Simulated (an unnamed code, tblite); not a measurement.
**Ladder of methods for the bulk modulus B0 of zinc-blende CuCl**

Reference value: 38.1 GPa (measured, temperature not stated, no zero-point or thermal correction; as tabulated in Gopakumar et al. (2017), arXiv:1612.07068).

```
level (code)        value (GPa)  cell (Å³/atom)  difference (%)
------------------  -----------  --------------  --------------
GFN1-xTB (tblite)          59.9           20.83             +57
IPEA1-xTB (tblite)         70.9           22.09             +86
LDA (unnamed code)               74.4           17.65             +95
PBE (unnamed code)               48.7           19.95             +28
PBEsol (unnamed code)            62.8           18.50             +65
HSE06 (unnamed code)             46.0           20.22             +21
PBE0 (unnamed code)              46.6           20.15             +22
```

Leaving aside IPEA1-xTB, which was refitted to ionisation energies: Nearest, and alike: HSE06 (+21 %), PBE0 (+22 %). LDA (+95 %) lies farthest from it. All 6 levels lie above the reference. All levels were run in the zinc-blende structure. LDA and PBEsol, the stiffest of the density functionals here, also give the smallest cells.

The reference has no zero-point or thermal correction, while the calculations are for a static lattice, so the differences are not the levels' errors alone. A static lattice is as a rule stiffer than a warm one, by over a tenth in soft solids.  GFN1-xTB: the method was fitted mainly to molecules. GFN1-xTB, IPEA1-xTB: the run uses a supercell at the zone centre in place of a k mesh. IPEA1-xTB: this parameter set was refitted to ionisation energies, not structures. Each level is taken at its own relaxed cell. Cutoffs and k meshes differ between the levels. The unnamed code's density-functional and Hartree–Fock values are scalar-relativistic unless marked +SOC, with PAW data made under PBE.

Differences are worked out from the printed values.

The unnamed code is a quantum-chemistry and plane-wave program.
